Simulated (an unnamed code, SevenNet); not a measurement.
For 1T (CdI2-type) ZrS2, the machine-learned potential SevenNet-l3i5 (trained on PBE and PBE+U data) gives:

```
Item                   Value
-------------------  -------
lattice parameter a  3.693 Å
lattice parameter c  6.583 Å
```

Task: What does HSE06 (unnamed code, plane waves, PAW) give for the same quantities?

Result: 
- lattice constant a: 3.677 Å (drops by 0.4 %)
- lattice parameter c: 6.563 Å (drops by 0.3 %)

For comparison: lattice constant a 3.662 Å (measured, temperature not stated, no zero-point or thermal correction; as tabulated in Björkman (2014), arXiv:1406.2436); lattice parameter c 5.805 Å (measured, temperature not stated, zero-point anharmonic expansion removed (computed with revB86b-DF2); no thermal correction; as tabulated in Björkman (2014), arXiv:1406.2436).

Changes are worked out from the printed values.

Unless a cell is named, each level is at its own relaxed cell (SevenNet-l3i5 25.92, HSE06 25.62 Å³/atom).

Caveats: the layer spacing is so soft that the small change in c isn't settled, not even in sign (a fit to HSE06 pressures puts the equilibrium volume at 25.85 Å³/atom, against 25.62 for the relaxed cell); the cell comes from a level without a dispersion term, which matters for the spacing of layers, chains or molecules (HSE06). The unnamed code's density-functional and Hartree–Fock values are scalar-relativistic unless marked +SOC, with PAW data made under PBE.
